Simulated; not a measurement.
# AlSi (doublet): inputs that go wrong at distance Si1–Al2 = 3.245 Å

3 inputs are run for AlSi (doublet) as typed; the log has to tell whether the result can be used and what must change.

Program: an electronic-structure code, Gaussian basis. Level of theory: the settings change from run to run. These are calculated values, not measurements.

30 further runs of the same task are left out: 6 for a known fault of the program, 17 that didn't finish, 7 set aside as unsound or not needed.

## 1. The system

The geometry derives from a PBE0/def2-TZVP stationary point (not a proven minimum). One bond is set to the value named and the two fragments are kept rigid.

2 atoms, charge 0, spin multiplicity 2.

Atoms are counted from 1 here; the program's logs count them from 0.

No contacts short enough for the rule that draws bonds.

Geometry (Å):

```
Si    0.00000    0.00000    0.00000
Al    0.00000    0.00000    3.24500
```

## 2. Try 1

in.yaml

```yaml
crystal:
  periodic: [false, false, false]
  atoms:
    - {symbol: Si, position_ang: [0.000000, 0.000000, 0.000000]}
    - {symbol: Al, position_ang: [0.000000, 0.000000, 3.245000]}
basis:
  gaussian: {orbitals: def2-SVP, fitting: {mean_field: def2-universal-jkfit}}
magnetization: {spin_polarized: false, initial_magnetization: 1}
correlation: {method: fic_mrcisd_q, electrons: outside_noble_gas}
```

Started as:

```
$ dft run in.yaml --threads 1 --pin off --events-out ev --progress --plain --max-ram 2393MiB
```

Output:

```text
Error: this correlation method needs an active space: name one as the reference
```

Run time: 0.03 s. Hardware: 1 thread of Arm Neoverse N1, shared host.

**Diagnosis.** The run was refused. This method needs an active space and has none. Cure: add an active_space block.

## 3. Try 2

in.yaml

```yaml
crystal:
  periodic: [false, false, false]
  atoms:
    - {symbol: Si, position_ang: [0.000000, 0.000000, 0.000000]}
    - {symbol: Al, position_ang: [0.000000, 0.000000, 3.245000]}
basis:
  gaussian: {orbitals: def2-mTZVP}
magnetization: {spin_polarized: false, initial_magnetization: 1}
correlation: {method: mp2, frozen_orbitals: {Si: 20}}
scf: {lower_state_search: full}
output: {forces: true}
```

Launched as before.

Output:

```text
Functional definition: HF
  name "HF"
  cite "Fock, Z. Phys. 61, 126 (1930) doi:10.1007/BF01340294"
  parent pbe
  exchange = exact_x
  correlation = 0
Error: "frozen_orbitals" has no count for Al
```

It took 0.06 s on 1 thread of Arm Neoverse N1, shared host.

**Diagnosis.** The run was refused. The frozen-orbital counts are incomplete or too large. Fix: leave frozen_orbitals out, or give each element a count that its core has.

## 4. Try 3

in.yaml

```yaml
crystal:
  periodic: [false, false, false]
  atoms:
    - {symbol: Si, position_ang: [0.000000, 0.000000, 0.000000]}
    - {symbol: Al, position_ang: [0.000000, 0.000000, 3.245000]}
basis:
  gaussian: {orbitals: cc-pVDZ, fitting: {mean_field: def2-universal-jkfit}}
correlation: {method: fic_mrcisd_q, electrons: outside_noble_gas, active_space: {window: {electrons: 3, orbitals: 3}}}
magnetization: {spin_polarized: true, initial_magnetization: 1}
```

Launched as before.

Output:

```text
Error: invalid value for `correlation.active_space`: it starts from restricted Hartree–Fock orbitals; set hamiltonian.xc: hf without magnetization.spin_polarized
```

Wall time 0.03 s (1 thread of Arm Neoverse N1, shared host).

Diagnosis: The run was refused. An active space is asked on unrestricted orbitals. To mend it, drop spin_polarized: true.

## 5. How the runs ended

| try | level | ended | cause | time |
| --- | --- | --- | --- | --- |
| 1 | 'fic_mrcisd_q'/def2-SVP | refused | this method needs an active space and has none | 0.03 s |
| 2 | MP2 on ROHF/def2-mTZVP | refused | the frozen-orbital counts are incomplete or too large | 0.06 s |
| 3 | MRCISD+Q(3,3)/cc-pVDZ | refused | an active space is asked on unrestricted orbitals | 0.03 s |

3 refused.
